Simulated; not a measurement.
**The cluster PtS3− (doublet): one molecule under many settings**

How do the results and run time of the cluster PtS3− (doublet) respond when the settings are drawn wide?

Computed with an electronic-structure code, Gaussian basis. Level: the settings change from run to run.

### Step 1. The geometry

The geometry comes from an earlier relaxation with r2SCAN-D4/def2-SVPD; it is a stationary point. Pt takes a core potential in def2 sets; no spin-orbit term is included.

4 atoms, charge -1, spin multiplicity 2.

Atoms are counted from 1 here; the program's logs count them from 0.

Bond lengths: Pt1–S2 2.319 Å, Pt1–S3 2.419 Å, Pt1–S4 2.143 Å, S2–S3 2.075 Å. Angles: S2–Pt1–S3 51.9°, S2–Pt1–S4 156.8°, S3–Pt1–S4 151.3°, Pt1–S2–S3 66.5°, Pt1–S3–S2 61.6°.

### Step 2. RPBE/def2-mTZVP

in.yaml

```yaml
crystal:
  periodic: [false, false, false]
  atoms:
    - {symbol: Pt, position_ang: [-0.255173, -0.464183, 0.040311]}
    - {symbol: S, position_ang: [1.639780, 0.745332, -0.529876]}
    - {symbol: S, position_ang: [0.095694, 1.923816, 0.200756]}
    - {symbol: S, position_ang: [-1.480300, -2.204976, 0.288809]}
basis:
  gaussian: {orbitals: def2-mTZVP}
total_charge: -1
magnetization: {spin_polarized: true, initial_magnetization: 1}
hamiltonian: {xc: {name: RPBE}}
scf: {omitted_lower_state_checks: [starts]}
output: {forces: true}
```

The run is started by

```console
dft run in.yaml --threads 2 --pin off --events-out ev --progress --plain --max-ram 4352MiB
```

The program printed:

```text
Functional definition: RPBE
  name "RPBE"
  cite "Hammer, Hansen & Nørskov, Phys. Rev. B 59, 7413 (1999) doi:10.1103/PhysRevB.59.7413"
  cite "Perdew, Burke & Ernzerhof, Phys. Rev. Lett. 77, 3865 (1996) doi:10.1103/PhysRevLett.77.3865"
  parameter kappa = 0.804
  parameter beta = 0.06672455060314922
  exchange = rpbe_x(kappa = kappa, mu = beta*pi^2/3)
  correlation = pbe_c(beta = beta)
these checks for a lower state are left out or cut short: starts
1027 factors; their error is unknown
mean field evaluation 1: about -35750.7961 eV, gradient 3.8e1 eV
mean field evaluation 2: about -35672.6125 eV, gradient 1.2e2 eV
mean field evaluation 4: about -35749.9614 eV, gradient 3.2e1 eV
mean field evaluation 8: about -35757.7309 eV, gradient 4.7e-2 eV
mean field -35757.73087108 eV, -1314.0723720519 hartree, gradient 1.4e-5 eV, S^2 0.754298; 0 other end points of the search recorded, 0 dependent functions left out
the calculation of the forces begins
reference -35757.73090294 eV, -1314.0723732226 hartree; 34, 33 occupied and 68, 69 virtual orbitals, 1027 factors
Total energy: -35757.73090294 eV, -1314.0723732226 hartree
Atom 0 at    -0.255173    -0.464183     0.040311 Å, force     0.173155    -0.001297    -0.067503 eV/Å
Atom 1 at     1.639780     0.745332    -0.529876 Å, force     0.388909    -0.069220    -0.155368 eV/Å
Atom 2 at     0.095694     1.923816     0.200756 Å, force    -0.207729     0.513148     0.142342 eV/Å
Atom 3 at    -1.480300    -2.204976     0.288809 Å, force    -0.354335    -0.442631     0.080529 eV/Å
Dipole moment:     0.155541     0.066736    -0.050527 e Å
Checks for a lower state left out: starts
```

Run time: 3.1 s. Hardware: 2 threads of Arm Neoverse V2, shared host.

Largest force 0.573 eV/Å, ⟨S²⟩ 0.754.

### Step 3. rPW86-PBE/def2-TZVP

Set apart from the defaults: restricted open-shell orbitals, relativity set to scalar.

Edit in.yaml of step 2 so:

```diff
@@ -8,6 +8,6 @@
 basis:
-  gaussian: {orbitals: def2-mTZVP}
+  gaussian: {orbitals: def2-TZVP}
 total_charge: -1
-magnetization: {spin_polarized: true, initial_magnetization: 1}
-hamiltonian: {xc: {name: RPBE}}
+magnetization: {spin_polarized: false, initial_magnetization: 1}
+hamiltonian: {xc: {name: rPW86-PBE}, pseudopotentials: {relativity: scalar}}
 scf: {omitted_lower_state_checks: [starts]}
```

Launched as before.

The program printed:

```text
Functional definition: rPW86-PBE
  name "rPW86-PBE"
  cite "Murray, Lee & Langreth, J. Chem. Theory Comput. 5, 2754 (2009) doi:10.1021/ct900365q"
  cite "Perdew, Burke & Ernzerhof, Phys. Rev. Lett. 77, 3865 (1996) doi:10.1103/PhysRevLett.77.3865"
  parent pbe
  exchange = rpw86_x
  correlation = pbe_c
these checks for a lower state are left out or cut short: starts
1179 factors; their error is unknown
mean field evaluation 1: about -35864.7348 eV, gradient 5.5e1 eV
mean field evaluation 2: about -35780.0591 eV, gradient 1.8e2 eV
mean field evaluation 4: about -35865.4330 eV, gradient 4.3e1 eV
mean field evaluation 8: about -35871.9131 eV, gradient 8.2e0 eV
mean field evaluation 16: about -35872.2261 eV, gradient 1.0e-2 eV
mean field -35872.22606990 eV, -1318.2799930007 hartree, gradient 6.6e-6 eV, S^2 0.750000; 0 other end points of the search recorded, 0 dependent functions left out
the calculation of the forces begins
reference -35872.22616136 eV, -1318.2799963617 hartree; 34, 33 occupied and 117, 118 virtual orbitals, 1179 factors
Total energy: -35872.22616136 eV, -1318.2799963617 hartree
Relativity: scalar
Atom 0 at    -0.255173    -0.464183     0.040311 Å, force     0.193206    -0.026508    -0.078407 eV/Å
Atom 1 at     1.639780     0.745332    -0.529876 Å, force    -0.121195     0.110299     0.060194 eV/Å
Atom 2 at     0.095694     1.923816     0.200756 Å, force     0.141065     0.158333    -0.033607 eV/Å
Atom 3 at    -1.480300    -2.204976     0.288809 Å, force    -0.213076    -0.242124     0.051819 eV/Å
Dipole moment:     0.153879     0.073473    -0.049062 e Å
Checks for a lower state left out: starts
```

Run time: 13 s. Hardware: 2 threads of Arm Neoverse V2, shared host.

Largest force 0.327 eV/Å.

### Step 4. PBEsol/def2-TZVP

Set apart from the defaults: atoms shaken by 0.03 Å, D4 dispersion, the search for lower states set to full.

in.yaml

```yaml
crystal:
  periodic: [false, false, false]
  atoms:
    - {symbol: Pt, position_ang: [-0.247240, -0.465675, 0.059803]}
    - {symbol: S, position_ang: [1.634515, 0.740301, -0.543313]}
    - {symbol: S, position_ang: [0.087067, 1.925805, 0.173049]}
    - {symbol: S, position_ang: [-1.479822, -2.158395, 0.340609]}
basis:
  gaussian: {orbitals: def2-TZVP}
total_charge: -1
magnetization: {spin_polarized: true, initial_magnetization: 1}
hamiltonian: {xc: {name: PBEsol}, dispersion: d4}
scf: {lower_state_search: full}
```

Same command.

The program printed:

```text
Functional definition: PBEsol
  name "PBEsol"
  cite "Perdew et al., Phys. Rev. Lett. 100, 136406 (2008) doi:10.1103/PhysRevLett.100.136406"
  cite "Perdew, Burke & Ernzerhof, Phys. Rev. Lett. 77, 3865 (1996) doi:10.1103/PhysRevLett.77.3865"
  parent pbesol
  exchange = pbesol_x
  correlation = pbesol_c
1179 factors; their error is unknown
mean field evaluation 1: about -35684.0488 eV, gradient 4.2e1 eV
mean field evaluation 2: about -35606.8955 eV, gradient 1.3e2 eV
mean field evaluation 4: about -35686.2464 eV, gradient 2.8e1 eV
mean field evaluation 8: about -35691.5512 eV, gradient 7.8e-1 eV
mean field evaluation 16: about -35691.5362 eV, gradient 2.2e-3 eV
mean field evaluation 32: about -35689.9292 eV, gradient 1.3e1 eV
mean field evaluation 64: about -35691.4008 eV, gradient 1.3e0 eV
mean field evaluation 96: about -35690.8168 eV, gradient 2.0e0 eV
mean field evaluation 128: about -35683.9219 eV, gradient 3.4e1 eV
mean field evaluation 160: about -35671.0320 eV, gradient 2.2e2 eV
mean field evaluation 192: about -35689.7920 eV, gradient 7.9e0 eV
mean field evaluation 224: about -35691.1437 eV, gradient 7.7e0 eV
mean field evaluation 256: about -34702.6212 eV, gradient 4.2e2 eV
mean field evaluation 288: about -35689.6304 eV, gradient 3.0e0 eV
mean field -35691.53623096 eV, -1311.6397638955 hartree, gradient 1.3e-5 eV, S^2 0.753749; 17 other end points of the search recorded, 0 dependent functions left out
reference -35691.53626249 eV, -1311.6397650542 hartree; 34, 33 occupied and 117, 118 virtual orbitals, 1179 factors
Total energy: -35691.60725679 eV, -1311.6423740468 hartree
```

It took 35 s on 2 threads of Arm Neoverse V2, shared host.

⟨S²⟩ 0.754.

### Step 5. r2SCANh/def2-SVP

This run has atoms shaken by 0.03 Å, D4 dispersion.

in.yaml

```yaml
crystal:
  periodic: [false, false, false]
  atoms:
    - {symbol: Pt, position_ang: [-0.275998, -0.455807, 0.022559]}
    - {symbol: S, position_ang: [1.647529, 0.729713, -0.549259]}
    - {symbol: S, position_ang: [0.052044, 1.946789, 0.176978]}
    - {symbol: S, position_ang: [-1.437642, -2.204104, 0.252782]}
basis:
  gaussian: {orbitals: def2-SVP}
total_charge: -1
magnetization: {spin_polarized: true, initial_magnetization: 1}
hamiltonian: {xc: {name: r2SCANh}, dispersion: d4}
```

The command is unchanged.

The program printed:

```text
Functional definition: r2SCANh
  name "r2SCANh"
  cite "Bursch, Neugebauer, Ehlert & Grimme, J. Chem. Phys. 156, 134105 (2022) doi:10.1063/5.0086040"
  cite "Furness, Kaplan, Ning, Perdew & Sun, J. Phys. Chem. Lett. 11, 8208 (2020) doi:10.1021/acs.jpclett.0c02405"
  cite "Furness, Kaplan, Ning, Perdew & Sun, J. Phys. Chem. Lett. 11, 9248 (2020) doi:10.1021/acs.jpclett.0c03077"
  parent r2scan
  parameter a = 0.1
  parameter k0 = 0.174
  parameter k1 = 0.065
  parameter a1 = 4.9479
  exchange = (1 - a)*r2scan_x(k0 = k0, k1 = k1, a1 = a1) + a*exact_x
  correlation = r2scan_c
802 factors; integrals over basis functions are off by at most 9.4e-4 eV
mean field evaluation 1: about -35741.9316 eV, gradient 2.6e1 eV
mean field evaluation 2: about -35702.2950 eV, gradient 8.2e1 eV
mean field evaluation 4: about -35744.8208 eV, gradient 1.0e1 eV
mean field evaluation 8: about -35745.5016 eV, gradient 6.1e-1 eV
mean field evaluation 16: about -35745.5568 eV, gradient 8.4e-3 eV
mean field evaluation 32: about -35745.5568 eV, gradient 1.9e-5 eV
mean field evaluation 64: about -35744.8443 eV, gradient 1.9e0 eV
mean field -35745.55682098 eV, -1313.6249839623 hartree, gradient 1.9e-5 eV, S^2 0.764160; 8 other end points of the search recorded, 0 dependent functions left out
reference -35745.55683488 eV, -1313.6249844733 hartree; 34, 33 occupied and 52, 53 virtual orbitals, 802 factors
Total energy: -35745.60655912 eV, -1313.6268118053 hartree
```

Wall time 17 s (2 threads of Arm Neoverse V2, shared host).

⟨S²⟩ 0.764.

### Step 6. All runs side by side

```csv
level,charge,multiplicity,geometry,functions,energy (eV),time
RPBE/def2-mTZVP,-1,2,relaxed,102,-35757.731,3.1 s
rPW86-PBE/def2-TZVP,-1,2,relaxed,151,-35872.226,13 s
PBEsol/def2-TZVP,-1,2,shaken,151,-35691.607,35 s
r2SCANh/def2-SVP,-1,2,shaken,86,-35745.607,17 s
```

### Step 7. What came out

| quantity | value |
| --- | --- |
| runs | 4 |
| quickest | RPBE/def2-mTZVP, 3.1 s |
| slowest | PBEsol/def2-TZVP, 35 s |
| spread of total energies, same state and geometry | 114.5 eV |

In words: Run time spans a factor of 11, from RPBE/def2-mTZVP to PBEsol/def2-TZVP. The jobs differ in tasks and options as well as level. Some of these runs are scalar-relativistic and others not, which shifts the totals of all-electron atoms past neon by eV; core potentials, where a basis has them, take the core out of the total altogether. At the r2SCAN-D4/def2-SVPD geometry and in the same state, runs without warnings or point charges leave forces up to 0.57 eV/Å (RPBE/def2-mTZVP).
